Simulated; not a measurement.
**Question.** MnF$_{2}$ (rutile, P4_2/mnm) is relaxed with PBEsol in a plane-wave PAW code. What lattice parameters of the conventional cell result?

**Answer.** a = 4.854 Å, c = 3.273 Å.

These are the values of the symmetrised cell.

**Question.** Give the free coordinates with the occupied sites.

**Answer.** In one choice of origin and axes:

```csv
atom,site,symmetry,x,y,z
Mn,2a,m.mm,0.0000,0.0000,0.0000
F,4f,m.2m,0.3031,0.3031,0.0000
```

**Question.** Is it a metal or does it have a gap at this level?

**Answer.** A gap of 2.04 eV, indirect.

Measured, for comparison: gap (eV) 9.90 [the source doubts the polymorph; temperature not stated; as given in Protik Das, Timur Bazhirov, Journal of Physics Conference Series (2019), arXiv:1808.05325] against 2.04; a (Å) 4.874 [temperature not stated; as given in Cinthia Antunes Corrêa, Karel Výborný, Physical review. B. (2018), arXiv:1805.11339] against 4.854; c (Å) 3.311 [temperature not stated; as given in Cinthia Antunes Corrêa, Karel Výborný, Physical review. B. (2018), arXiv:1805.11339] against 3.273. The calculation is for a static lattice.

Symmetry was held in the PBEsol relaxation, as lowered by the spin order; of distortions, only those at the zone centre were tested. The final state is antiferromagnetic, chosen from 5 collinear starts compared on coarse meshes (ties went to the first, and starts can fall back to one state), not a proven ground state. No Hubbard U is applied.

Potentials: the later of the program's two PAW sets.
